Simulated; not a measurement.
# BSiP (triplet): correlated methods under varied settings

What do other methods and options give for BSiP (triplet) at this geometry, and how long do they take?

The runs use an electronic-structure code, Gaussian basis; the settings change from run to run.

29 further runs of the same task are left out: 5 for a known fault of the program, 9 that didn't finish, 15 set aside as unsound or not needed. Runs told in other sessions of the task aren't counted.

**1. The system**

The geometry is a PBE0/def2-TZVP stationary point (not a proven minimum).

3 atoms, charge 0, spin multiplicity 3.

Atoms are counted from 1 here; the program's logs count them from 0.

Bond lengths: B1–P2 1.813 Å, B1–Si3 2.032 Å, P2–Si3 2.135 Å. Angles: P2–B1–Si3 67.2°, B1–P2–Si3 61.3°, B1–Si3–P2 51.5°.

**2. MP2 on UHF/cc-pVDZ**

File in.yaml:

```yaml
crystal:
  periodic: [false, false, false]
  atoms:
    - {symbol: B, position_ang: [0.000000, -1.336957, 0.188448]}
    - {symbol: P, position_ang: [0.000000, 0.294228, 0.979363]}
    - {symbol: Si, position_ang: [0.000000, 0.190151, -1.152618]}
basis:
  gaussian: {orbitals: cc-pVDZ}
magnetization: {spin_polarized: true, initial_magnetization: 2}
correlation: {method: mp2, electrons: outside_noble_gas}
output: {forces: true}
```

On the command line:

```console
$ dft run in.yaml --threads 1 --pin off --events-out ev --progress --plain --max-ram 2393MiB
```

Output:

```text
Functional definition: HF
  name "HF"
  cite "Fock, Z. Phys. 61, 126 (1930) doi:10.1007/BF01340294"
  parent pbe
  exchange = exact_x
  correlation = 0
510 factors; integrals over basis functions are off by at most 8.6e-4 eV
mean field evaluation 1: about -17801.0400 eV, gradient 7.9e0 eV
mean field evaluation 2: about -17801.4356 eV, gradient 8.1e0 eV
mean field evaluation 4: about -17802.5328 eV, gradient 2.6e0 eV
mean field evaluation 8: about -17802.8315 eV, gradient 4.8e-1 eV
mean field evaluation 16: about -17802.8550 eV, gradient 2.4e-6 eV
mean field evaluation 32: about -17801.4370 eV, gradient 5.5e0 eV
mean field -17802.85500453 eV, -654.2428542079 hartree, gradient 2.8e-6 eV, S^2 2.082520; 6 other end points of the search recorded, 0 dependent functions left out
11 core orbitals not correlated: weight in the atoms' cores, before any rotation towards them, 1.000 or more for the frozen orbitals, at most 0.000 for the correlated occupied ones
reference -17802.85500453 eV, -654.2428542079 hartree; 7, 5 occupied and 32, 34 virtual orbitals, 510 factors
second order -6.53209713 eV of doubles, -0.00000000 eV of singles
the calculation of the forces begins
Total energy: -17809.38710166 eV, -654.4829043500 hartree
Atom 0 at     0.000000    -1.336957     0.188448 Å, force    -0.000000    -0.797606     0.029720 eV/Å
Atom 1 at     0.000000     0.294228     0.979363 Å, force     0.000000     0.516313     0.735146 eV/Å
Atom 2 at     0.000000     0.190151    -1.152618 Å, force    -0.000000     0.281293    -0.764865 eV/Å
Dipole moment:     0.000000     0.145938    -0.088054 e Å
```

Wall time 1.5 s (1 thread of Arm Neoverse V1, shared host).

From the report: ⟨S²⟩ of the determinant 2.083 (pure triplet: 2.00).

**3. MP2 on UHF/cc-pVDZ**

in.yaml: that of step 2 with these lines changed.

```diff
@@ -9,3 +9,3 @@
 magnetization: {spin_polarized: true, initial_magnetization: 2}
-correlation: {method: mp2, electrons: outside_noble_gas}
+correlation: {method: mp2, electrons: all}
 output: {forces: true}
```

Launched as before.

Output (excerpt; [...] marks lines left out):

```text
Functional definition: HF
  name "HF"
  cite "Fock, Z. Phys. 61, 126 (1930) doi:10.1007/BF01340294"
  parent pbe
[...]
510 factors; integrals over basis functions are off by at most 8.6e-4 eV
[...]
mean field -17802.85500453 eV, -654.2428542079 hartree, gradient 2.8e-6 eV, S^2 2.082520; 6 other end points of the search recorded, 0 dependent functions left out
reference -17802.85500453 eV, -654.2428542079 hartree; 18, 16 occupied and 32, 34 virtual orbitals, 510 factors
second order -6.94324700 eV of doubles, -0.00000000 eV of singles
[...]
Total energy: -17809.79825153 eV, -654.4980138287 hartree
Atom 0 at     0.000000    -1.336957     0.188448 Å, force    -0.000000    -0.732393     0.025717 eV/Å
Atom 1 at     0.000000     0.294228     0.979363 Å, force     0.000000     0.474845     0.667263 eV/Å
Atom 2 at     0.000000     0.190151    -1.152618 Å, force    -0.000000     0.257547    -0.692980 eV/Å
Dipole moment:     0.000000     0.146949    -0.088277 e Å
```

Wall time 1.8 s (1 thread of Arm Neoverse V1, shared host).

From the report: ⟨S²⟩ of the determinant 2.083 (pure triplet: 2.00).

**4. HF (UHF)/cc-pVDZ**

in.yaml: that of step 3 with these lines changed.

```diff
@@ -7,5 +7,6 @@
 basis:
-  gaussian: {orbitals: cc-pVDZ}
+  gaussian: {orbitals: cc-pVDZ, point_charges: [{charge: 1.00, position_ang: [3.279, -0.932, -0.156]}]}
 magnetization: {spin_polarized: true, initial_magnetization: 2}
-correlation: {method: mp2, electrons: all}
-output: {forces: true}
+hamiltonian: {xc: hf}
+scf: {lower_state_search: off}
+output: {orbitals: {seedname: orbitals}}
```

Launched as before.

Output:

```text
Functional definition: HF
  name "HF"
  cite "Fock, Z. Phys. 61, 126 (1930) doi:10.1007/BF01340294"
  parent pbe
  exchange = exact_x
  correlation = 0
these checks for a lower state are left out or cut short: stability, starts, cluster_reference, orbital_swaps, neighbouring_geometries, increment
510 factors; integrals over basis functions are off by at most 8.6e-4 eV
mean field evaluation 1: about -17801.1342 eV, gradient 8.6e0 eV
mean field evaluation 2: about -17801.5684 eV, gradient 8.7e0 eV
mean field evaluation 4: about -17802.7174 eV, gradient 2.5e0 eV
mean field evaluation 8: about -17803.0395 eV, gradient 4.8e-1 eV
mean field evaluation 16: about -17803.0630 eV, gradient 1.8e-4 eV
mean field -17803.06295373 eV, -654.2504962002 hartree, gradient 7.7e-6 eV, S^2 2.076061; 0 other end points of the search recorded, 0 dependent functions left out
reference -17803.06295373 eV, -654.2504962002 hartree; 18, 16 occupied and 32, 34 virtual orbitals, 510 factors
Total energy: -17803.06295373 eV, -654.2504962002 hartree
Checks for a lower state left out: stability, starts, cluster_reference, orbital_swaps, neighbouring_geometries, increment
```

It took 0.54 s on 1 thread of Arm Neoverse V1, shared host.

From the report: ⟨S²⟩ of the determinant 2.076 (pure triplet: 2.00).

**5. MP2 on UHF/6-31G**

File in.yaml:

```yaml
crystal:
  periodic: [false, false, false]
  atoms:
    - {symbol: B, position_ang: [0.000000, -1.336957, 0.188448]}
    - {symbol: P, position_ang: [0.000000, 0.294228, 0.979363]}
    - {symbol: Si, position_ang: [0.000000, 0.190151, -1.152618]}
basis:
  gaussian: {orbitals: 6-31G}
magnetization: {spin_polarized: true, initial_magnetization: 2}
correlation: {method: mp2, electrons: outside_noble_gas}
accuracy: high
scf: {lower_state_search: off}
```

Same command.

Output (excerpt; [...] marks lines left out):

```text
Functional definition: HF
  name "HF"
  cite "Fock, Z. Phys. 61, 126 (1930) doi:10.1007/BF01340294"
  parent pbe
[...]
779 factors; integrals over basis functions are off by at most 3.4e-9 eV
[...]
mean field -17799.55113457 eV, -654.1214392263 hartree, gradient 5.4e-8 eV, S^2 2.105736; 0 other end points of the search recorded, 0 dependent functions left out
11 core orbitals not correlated: weight in the atoms' cores, before any rotation towards them, 1.000 or more for the frozen orbitals, at most 0.000 for the correlated occupied ones
reference -17799.55113457 eV, -654.1214392263 hartree; 7, 5 occupied and 17, 19 virtual orbitals, 779 factors
second order -3.78114147 eV of doubles, -0.00000000 eV of singles
Total energy: -17803.33227604 eV, -654.2603936125 hartree
Checks for a lower state left out: stability, starts, cluster_reference, orbital_swaps, neighbouring_geometries, increment
```

Run time: 0.6 s. Hardware: 1 thread of Arm Neoverse V1, shared host.

From the report: ⟨S²⟩ of the determinant 2.106 (pure triplet: 2.00).

**6. BCCD(T) on UHF/cc-pVDZ**

in.yaml: that of step 5 with these lines changed.

```diff
@@ -7,6 +7,5 @@
 basis:
-  gaussian: {orbitals: 6-31G}
+  gaussian: {orbitals: cc-pVDZ}
 magnetization: {spin_polarized: true, initial_magnetization: 2}
-correlation: {method: mp2, electrons: outside_noble_gas}
-accuracy: high
+correlation: {method: bccd_t, electrons: valence, diis_vectors: 2}
 scf: {lower_state_search: off}
```

The command is unchanged.

Output (excerpt; [...] marks lines left out):

```text
Functional definition: HF
  name "HF"
  cite "Fock, Z. Phys. 61, 126 (1930) doi:10.1007/BF01340294"
  parent pbe
[...]
510 factors; integrals over basis functions are off by at most 8.6e-4 eV
[...]
mean field -17802.85500453 eV, -654.2428542079 hartree, gradient 2.8e-6 eV, S^2 2.082520; 0 other end points of the search recorded, 0 dependent functions left out
11 core orbitals not correlated: weight in the atoms' cores, before any rotation towards them, 1.000 or more for the frozen orbitals, at most 0.000 for the correlated occupied ones
reference -17802.85500453 eV, -654.2428542079 hartree; 7, 5 occupied and 32, 34 virtual orbitals, 510 factors
second order -6.53209713 eV of doubles, -0.00000000 eV of singles
cycle   1  -6.94100738 eV  change   -4.1e-1 eV  update   1.0e-1
[...]
cycle  24  -7.31223767 eV  change   -1.6e-6 eV  update   1.2e-5
perturbative correction -0.49624559 eV, -0.0182366890 hartree
Total energy: -17810.66348779 eV, -654.5298106748 hartree
Checks for a lower state left out: stability, starts, cluster_reference, orbital_swaps, neighbouring_geometries, increment
```

It took 2.2 s on 1 thread of Arm Neoverse V1, shared host.

From the report: ⟨S²⟩ of the determinant 2.083 (pure triplet: 2.00); correlation -7.8085 eV; largest double amplitude 0.07.

**7. CCSDT on UHF/STO-3G**

in.yaml: that of step 6 with these lines changed.

```diff
@@ -7,5 +7,5 @@
 basis:
-  gaussian: {orbitals: cc-pVDZ}
+  gaussian: {orbitals: STO-3G}
 magnetization: {spin_polarized: true, initial_magnetization: 2}
-correlation: {method: bccd_t, electrons: valence, diis_vectors: 2}
-scf: {lower_state_search: off}
+correlation: {method: ccsdt, electrons: outside_noble_gas}
+accuracy: high
```

Same command.

Output (excerpt; [...] marks lines left out):

```text
Functional definition: HF
  name "HF"
  cite "Fock, Z. Phys. 61, 126 (1930) doi:10.1007/BF01340294"
  parent pbe
[...]
428 factors; integrals over basis functions are off by at most 7.0e-9 eV
[...]
mean field -17597.99211004 eV, -646.7142816965 hartree, gradient 1.9e-8 eV, S^2 2.268895; 11 other end points of the search recorded, 0 dependent functions left out
determinant -17597.99211004 eV, -646.7142816965 hartree, with singles and doubles -17601.74937140 eV, -646.8523585047 hartree
determinant -17596.56342257 eV, -646.6617784004 hartree, with singles and doubles -17599.68957038 eV, -646.7766622135 hartree
determinant -17596.53578729 eV, -646.6607628224 hartree, with singles and doubles -17600.29007346 eV, -646.7987302947 hartree
determinant -17595.87189184 eV, -646.6363651148 hartree, with singles and doubles -17599.00620442 eV, -646.7515489776 hartree
[...]
determinant -17595.03894522 eV, -646.6057548911 hartree, with singles and doubles -17598.21302977 eV, -646.7224003469 hartree
determinant -17594.82398741 eV, -646.5978553372 hartree, with singles and doubles -17597.40351390 eV, -646.6926511873 hartree
determinant -17594.74834276 eV, -646.5950754476 hartree, with singles and doubles -17597.63191718 eV, -646.7010448530 hartree
determinant -17594.56882151 eV, -646.5884781634 hartree, with singles and doubles -17597.77335396 eV, -646.7062425587 hartree
11 core orbitals not correlated: weight in the atoms' cores, before any rotation towards them, 1.000 or more for the frozen orbitals, at most 0.000 for the correlated occupied ones
reference -17597.99211004 eV, -646.7142816965 hartree; 7, 5 occupied and 5, 7 virtual orbitals, 428 factors
second order -2.98819593 eV of doubles, -0.00000000 eV of singles
cycle   1  -3.25574280 eV  change   -2.7e-1 eV  update   1.2e-1
[...]
cycle  37  -4.00756631 eV  change   5.1e-10 eV  update  6.7e-10
Total energy: -17601.99967635 eV, -646.8615570421 hartree
```

Run time: 3.2 s. Hardware: 1 thread of Arm Neoverse V1, shared host.

From the report: ⟨S²⟩ of the determinant 2.269 (pure triplet: 2.00); correlation -4.0076 eV; T1 0.057; largest double amplitude 0.11.

**8. CISD/cc-pVDZ**

File in.yaml:

```yaml
crystal:
  periodic: [false, false, false]
  atoms:
    - {symbol: B, position_ang: [0.000000, -1.336957, 0.188448]}
    - {symbol: P, position_ang: [0.000000, 0.294228, 0.979363]}
    - {symbol: Si, position_ang: [0.000000, 0.190151, -1.152618]}
basis:
  gaussian: {orbitals: cc-pVDZ}
magnetization: {spin_polarized: false, initial_magnetization: 2}
correlation: {active_space: {ras: {orbitals: [5, 2, 32], electrons: 12, max_holes: 2, max_particles: 2}, fixed_orbitals: true}}
scf: {lower_state_search: off}
output: {forces: true}
```

The command is unchanged.

Output (excerpt; [...] marks lines left out):

```text
Functional definition: HF
  name "HF"
  cite "Fock, Z. Phys. 61, 126 (1930) doi:10.1007/BF01340294"
  parent pbe
[...]
510 factors; integrals over basis functions are off by at most 8.6e-4 eV
[...]
mean field -17802.64418991 eV, -654.2351069134 hartree, gradient 3.3e-6 eV, S^2 2.000000; 0 other end points of the search recorded, 0 dependent functions left out
reference -17802.64418991 eV, -654.2351069134 hartree; 18, 16 occupied and 32, 34 virtual orbitals, 510 factors
state -17809.36770773 eV, -654.4821916361 hartree
[...]
Total energy: -17809.36770773 eV, -654.4821916361 hartree
Atom 0 at     0.000000    -1.336957     0.188448 Å, force    -0.000000    -0.833996     0.081166 eV/Å
Atom 1 at     0.000000     0.294228     0.979363 Å, force     0.000000     0.500263     0.692340 eV/Å
Atom 2 at     0.000000     0.190151    -1.152618 Å, force    -0.000000     0.333733    -0.773506 eV/Å
Dipole moment:    -0.000000     0.148778    -0.120123 e Å
Checks for a lower state left out: starts, cluster_reference, orbital_swaps, neighbouring_geometries, increment
```

Run time: 4.6 s. Hardware: 1 thread of Arm Neoverse V1, shared host.

From the report: 116,355 determinants.

**9. NEVPT2(2,9)/cc-pVDZ**

File in.yaml:

```yaml
crystal:
  periodic: [false, false, false]
  atoms:
    - {symbol: B, position_ang: [0.000000, -1.336957, 0.188448]}
    - {symbol: P, position_ang: [0.000000, 0.294228, 0.979363]}
    - {symbol: Si, position_ang: [0.000000, 0.190151, -1.152618]}
basis:
  gaussian: {orbitals: cc-pVDZ}
magnetization: {spin_polarized: false, initial_magnetization: 2}
correlation: {method: sc_nevpt2, electrons: valence, active_space: {window: {electrons: 2, orbitals: 9}}}
scf: {lower_state_search: full}
```

Launched as before.

Output (excerpt; [...] marks lines left out):

```text
Functional definition: HF
  name "HF"
  cite "Fock, Z. Phys. 61, 126 (1930) doi:10.1007/BF01340294"
  parent pbe
[...]
510 factors; integrals over basis functions are off by at most 8.6e-4 eV
[...]
mean field -17802.64418991 eV, -654.2351069134 hartree, gradient 3.3e-6 eV, S^2 2.000000; 13 other end points of the search recorded, 0 dependent functions left out
reference -17802.64418991 eV, -654.2351069134 hartree; 18, 16 occupied and 32, 34 virtual orbitals, 510 factors
state -17802.79605906 eV, -654.2406880021 hartree
state -17802.79605906 eV, -654.2406880021 hartree; corrected -17808.96027125 eV, -654.4672186215 hartree
WARN: 1 active orbitals are nearly empty or full. The corrections depend on them more than the energy does, and are more stable in an active space without them
Total energy: -17808.96027125 eV, -654.4672186215 hartree
```

Wall time 8.5 s (1 thread of Arm Neoverse V1, shared host).

From the report: 45 determinants; active occupations 0.99, 0.99, 0.00, 0.00, 0.00, 0.00, 0.00, 0.00, 0.00. The report marks this result as in doubt.

**10. CCSD on UHF/6-31G**

File in.yaml:

```yaml
crystal:
  periodic: [false, false, false]
  atoms:
    - {symbol: B, position_ang: [0.000000, -1.336957, 0.188448]}
    - {symbol: P, position_ang: [0.000000, 0.294228, 0.979363]}
    - {symbol: Si, position_ang: [0.000000, 0.190151, -1.152618]}
basis:
  gaussian: {orbitals: 6-31G}
magnetization: {spin_polarized: true, initial_magnetization: 2}
correlation: {method: ccsd, electrons: all, diis_vectors: 4}
```

The command is unchanged.

Output (excerpt; [...] marks lines left out):

```text
Functional definition: HF
  name "HF"
  cite "Fock, Z. Phys. 61, 126 (1930) doi:10.1007/BF01340294"
  parent pbe
[...]
406 factors; integrals over basis functions are off by at most 1.2e-4 eV
[...]
mean field -17799.55101406 eV, -654.1214347975 hartree, gradient 2.7e-6 eV, S^2 2.105739; 12 other end points of the search recorded, 0 dependent functions left out
determinant -17799.55101406 eV, -654.1214347975 hartree, with singles and doubles -17804.13315719 eV, -654.2898254520 hartree
determinant -17798.28914936 eV, -654.0750621254 hartree, with singles and doubles -17802.82202228 eV, -654.2416421326 hartree
determinant -17797.75445159 eV, -654.0554123445 hartree, with singles and doubles -17801.86912757 eV, -654.2066238979 hartree
determinant -17797.53559286 eV, -654.0473694345 hartree, with singles and doubles -17802.11030558 eV, -654.2154870264 hartree
determinant -17797.16780263 eV, -654.0338533930 hartree, with singles and doubles -17801.59676792 eV, -654.1966148655 hartree
determinant -17797.01251282 eV, -654.0281465977 hartree, with singles and doubles -17801.21845359 eV, -654.1827120701 hartree
reference -17799.55101406 eV, -654.1214347975 hartree; 18, 16 occupied and 17, 19 virtual orbitals, 406 factors
second order -4.01779157 eV of doubles, -0.00000000 eV of singles
cycle   1  -4.58181462 eV  change    3.3e-4 eV  update   2.0e-3
[...]
cycle   9  -4.58328617 eV  change    3.9e-6 eV  update   1.8e-5
WARN: the results are in doubt because among natural orbitals full CI differs from the method by -0.092 eV
Total energy: -17804.13430022 eV, -654.2898674575 hartree
In doubt: among natural orbitals full CI differs from the method by -0.092 eV
```

It took 6.5 s on 1 thread of Arm Neoverse V1, shared host.

From the report: ⟨S²⟩ of the determinant 2.106 (pure triplet: 2.00); correlation -4.5833 eV; T1 0.023; largest double amplitude 0.08. The program marks this result as in doubt; its last lines say why.

**11. The runs in one table**

Where basis and cores are those of an earlier UCCSDT(Q)/cc-pVDZ run (-17810.7422 eV), and the records show the same count of frozen orbitals and kind of state, the miss against it is given; a blank cell means that this couldn't be shown. † marks a result that the program doubts.

```
                                   level         correlated  functions  energy (eV)  from UCCSDT(Q) (meV)    time
                      MP2 on UHF/cc-pVDZ  outside noble gas         50  -17809.3871                1355.1   1.5 s
                      MP2 on UHF/cc-pVDZ                all         50  -17809.7983                         1.8 s
HF (UHF)/cc-pVDZ (beside a point charge)                            50  -17803.0630                        0.54 s
                        MP2 on UHF/6-31G  outside noble gas         35  -17803.3323                         0.6 s
                  BCCD(T) on UHF/cc-pVDZ            valence         50  -17810.6635                  78.7   2.2 s
                     CCSDT on UHF/STO-3G  outside noble gas         23  -17601.9997                         3.2 s
                            CISD/cc-pVDZ  outside noble gas         50  -17809.3677                1374.5   4.6 s
                   NEVPT2(2,9)/cc-pVDZ †            valence         50  -17808.9603                         8.5 s
                     CCSD on UHF/6-31G †                all         35  -17804.1343                         6.5 s
```

**12. What came out**

| quantity | value |
| --- | --- |
| runs | 9 |
| quickest | HF (UHF)/cc-pVDZ (beside a point charge), 0.54 s |
| slowest | NEVPT2(2,9)/cc-pVDZ †, 8.5 s |

Total energies in different bases, with other cores or another treatment of relativity can't be set against each other. NEVPT2(2,9)/cc-pVDZ † took 16 times as long as HF (UHF)/cc-pVDZ (beside a point charge); the jobs differ in more than the method. Among the correlated runs with a miss given, it spans +79 to +1375 meV.
